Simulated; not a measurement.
# The fluorine atom (doublet): density functionals in def2-TZVPP, part 2 of 2

Gaussian basis; def2-TZVPP, all electrons in the functionals, frozen cores in the correlation of double hybrids and RPA. The steps go on from the part before.

**16. HSE06 (unrestricted)**

The input, in.yaml:

```yaml
crystal:
  periodic: [false, false, false]
  atoms:
    - {symbol: F, position_ang: [0.000000, 0.000000, 0.000000]}
basis:
  gaussian: {orbitals: def2-TZVPP}
magnetization: {spin_polarized: true, initial_magnetization: 1}
hamiltonian: {xc: {name: HSE06}}
```

Launch:

```console
$ dft run in.yaml --threads 1 --pin off --events-out ev --progress --plain --max-ram 2393MiB
```

Output, cut to the lines that bear on the results:

```text
Functional definition: HSE06
  name "HSE06"
  cite "Heyd, Scuseria & Ernzerhof, J. Chem. Phys. 118, 8207 (2003) doi:10.1063/1.1564060"
  cite "Krukau, Vydrov, Izmaylov & Scuseria, J. Chem. Phys. 125, 224106 (2006) doi:10.1063/1.2404663"
  cite "Heyd & Scuseria, J. Chem. Phys. 120, 7274 (2004) doi:10.1063/1.1668634"
  cite "Ernzerhof & Perdew, J. Chem. Phys. 109, 3313 (1998) doi:10.1063/1.476928"
  cite "Perdew, Burke & Ernzerhof, Phys. Rev. Lett. 77, 3865 (1996) doi:10.1103/PhysRevLett.77.3865"
  parent pbe
[...]
  # The whole range is PBE's own exchange, as in plane waves. The composition of these papers is wPBEh.
[...]
156 factors; their error is unknown
14 factors; integrals over basis functions are off by at most 8.0e-7 eV
[...]
mean field -2712.21625470 eV, -99.6721089539 hartree, gradient 3.5e-6 eV, S^2 0.751646; 0 other end points of the search recorded, 0 dependent functions left out
reference -2712.21626299 eV, -99.6721092587 hartree; 5, 4 occupied and 26, 27 virtual orbitals, 156 factors
Total energy: -2712.21626299 eV, -99.6721092587 hartree
```

Run time: 0.27 s. Hardware: 1 thread of Intel Xeon Platinum 8375C at 2.90GHz, shared host.

From the report: ⟨S²⟩ of the determinant 0.752 (pure doublet: 0.75).

**17. B2PLYP (unrestricted)**

Changes to in.yaml since step 16:

```diff
@@ -7,2 +7,3 @@
 magnetization: {spin_polarized: true, initial_magnetization: 1}
-hamiltonian: {xc: {name: HSE06}}
+hamiltonian: {xc: {name: B2PLYP}}
+correlation: {electrons: outside_noble_gas}
```

Same command.

Output, cut to the lines that bear on the results:

```text
Functional definition: B2PLYP
  name "B2PLYP"
  cite "Grimme, J. Chem. Phys. 124, 034108 (2006) doi:10.1063/1.2148954"
  cite "Becke, Phys. Rev. A 38, 3098 (1988) doi:10.1103/PhysRevA.38.3098"
  cite "Lee, Yang & Parr, Phys. Rev. B 37, 785 (1988) doi:10.1103/PhysRevB.37.785"
[...]
205 factors; integrals over basis functions are off by at most 1.8e-4 eV
[...]
mean field -2711.80658714 eV, -99.6570539489 hartree, gradient 9.4e-7 eV, S^2 0.752226; 0 other end points of the search recorded, 0 dependent functions left out
1 core orbitals not correlated: weight in the atoms' cores, before any rotation towards them, 1.000 or more for the frozen orbitals, at most 0.000 for the correlated occupied ones
reference -2711.80663557 eV, -99.6570557288 hartree; 4, 3 occupied and 26, 27 virtual orbitals, 205 factors
second order -6.19973553 eV of doubles, -0.00000000 eV of singles
Total energy: -2713.48056417 eV, -99.7185714700 hartree
```

Run time: 0.24 s. Hardware: 1 thread of Intel Xeon Platinum 8375C at 2.90GHz, shared host.

From the report: ⟨S²⟩ of the determinant 0.752 (pure doublet: 0.75).

**18. PBE-QIDH (unrestricted)**

Changes to in.yaml since step 17:

```diff
@@ -7,3 +7,3 @@
 magnetization: {spin_polarized: true, initial_magnetization: 1}
-hamiltonian: {xc: {name: B2PLYP}}
+hamiltonian: {xc: {name: PBE-QIDH}}
 correlation: {electrons: outside_noble_gas}
```

The command is unchanged.

Output, cut to the lines that bear on the results:

```text
Functional definition: PBE-QIDH
  name "PBE-QIDH"
  cite "Brémond, Sancho-García, Pérez-Jiménez & Adamo, J. Chem. Phys. 141, 031101 (2014) doi:10.1063/1.4890314"
  cite "Perdew, Burke & Ernzerhof, Phys. Rev. Lett. 77, 3865 (1996) doi:10.1103/PhysRevLett.77.3865"
[...]
205 factors; integrals over basis functions are off by at most 1.8e-4 eV
[...]
mean field -2710.10166026 eV, -99.5943990418 hartree, gradient 2.3e-6 eV, S^2 0.752589; 0 other end points of the search recorded, 0 dependent functions left out
1 core orbitals not correlated: weight in the atoms' cores, before any rotation towards them, 1.000 or more for the frozen orbitals, at most 0.000 for the correlated occupied ones
reference -2710.10166299 eV, -99.5943991419 hartree; 4, 3 occupied and 26, 27 virtual orbitals, 205 factors
second order -5.85692680 eV of doubles, -0.00000000 eV of singles
Total energy: -2712.05397192 eV, -99.6661451719 hartree
```

It took 0.27 s on 1 thread of Intel Xeon Platinum 8375C at 2.90GHz, shared host.

From the report: ⟨S²⟩ of the determinant 0.753 (pure doublet: 0.75).

**19. RPA-PBE**

The input, in.yaml:

```yaml
crystal:
  periodic: [false, false, false]
  atoms:
    - {symbol: F, position_ang: [0.000000, 0.000000, 0.000000]}
basis:
  gaussian: {orbitals: def2-TZVPP}
magnetization: {spin_polarized: true, initial_magnetization: 1}
hamiltonian: {xc: {name: PBE}}
correlation: {method: rpa, electrons: outside_noble_gas}
```

Same command.

Output, cut to the lines that bear on the results:

```text
Functional definition: PBE
  name "PBE"
  cite "Perdew, Burke & Ernzerhof, Phys. Rev. Lett. 77, 3865 (1996) doi:10.1103/PhysRevLett.77.3865"
  parent pbe
[...]
205 factors; integrals over basis functions are off by at most 1.8e-4 eV
[...]
mean field -2712.13498834 eV, -99.6691224702 hartree, gradient 2.9e-7 eV, S^2 0.751267; 5 other end points of the search recorded, 0 dependent functions left out
1 core orbitals not correlated: weight in the atoms' cores, before any rotation towards them, 1.000 or more for the frozen orbitals, at most 0.000 for the correlated occupied ones
reference -2704.93605461 eV, -99.4045665355 hartree; 4, 3 occupied and 26, 27 virtual orbitals, 205 factors
Total energy: -2713.96027425 eV, -99.7362004904 hartree
```

Run time: 0.54 s. Hardware: 1 thread of Intel Xeon Platinum 8375C at 2.90GHz, shared host.

From the report: ⟨S²⟩ of the determinant 0.751 (pure doublet: 0.75).

**20. Side by side**

```tsv
functional	energy (eV)	⟨S²⟩	time
SPW92	-2696.7669	0.751	0.18 s
PBE	-2712.1350	0.751	0.27 s
BLYP	-2714.6313	0.751	0.27 s
revPBE	-2713.9239	0.751	0.54 s
r2SCAN	-2713.7272	0.752	0.45 s
B97M-V	-2713.8458	0.753	0.45 s
PBE0	-2712.3268	0.752	0.21 s
B3LYP	-2714.8840	0.752	0.21 s
r2SCANh	-2713.6528	0.752	0.45 s
r2SCAN0	-2713.5448	0.752	0.42 s
BHLYP	-2714.1907	0.752	0.21 s
CAM-B3LYP	-2714.2501	0.751	0.27 s
wB97X-V	-2713.9045	0.751	0.51 s
wB97M-V	-2714.2071	0.752	0.48 s
HSE06	-2712.2163	0.752	0.27 s
B2PLYP	-2713.4806	0.752	0.24 s
PBE-QIDH	-2712.0540	0.753	0.27 s
RPA-PBE	-2713.9603	0.751	0.54 s
```

Orbital levels of the runs that wrote orbitals: PBE HOMO -10.14, LUMO -9.15 eV; PBE0 HOMO -12.46, LUMO -6.58 eV; wB97M-V HOMO -15.03, LUMO -4.08 eV.

**21. Outcome**

The summary covers parts 1 to 2.

| quantity | value |
| --- | --- |
| spread of total energies | 18.1 eV |
| quickest, slowest | SPW92 0.18 s, revPBE 0.54 s |

What this shows: Total energies of different functionals can't be ranked; only differences within one functional count. These atomic energies are the zero for atomisation energies at the same level.
